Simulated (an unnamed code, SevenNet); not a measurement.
**Cubic perovskite BaSnO3: properties by level of theory**

Reference values: lattice constant a 4.116 Å (measured, temperature not stated, no zero-point or thermal correction; as tabulated in Lee et al. (2017), arXiv:1707.09778).

| level (code) | lattice parameter a (Å) | bulk modulus (GPa) |
|---|---|---|
| SevenNet-l3i5 | 4.187 | ___ |
| PBEsol (unnamed code) | 4.122 | 151 |
| rVV10 (unnamed code) | 4.189 | ___ |
| r²SCAN+SOC (unnamed code) | 4.131 | 158 |
| r²SCAN+rVV10 (unnamed code) | 4.118 | 163 |

Question: Fill in the missing entries.

Answer: 
- SevenNet-l3i5, bulk modulus (GPa): 139
- rVV10 (unnamed code), bulk modulus (GPa): 135

Machine-learned potentials (SevenNet-l3i5) are trained on DFT data: a solid inside that data is no test of them.

The unnamed code's density-functional and Hartree–Fock values are scalar-relativistic unless marked +SOC, with PAW data made under PBE.

The computed numbers hold no vibrational or temperature effects.
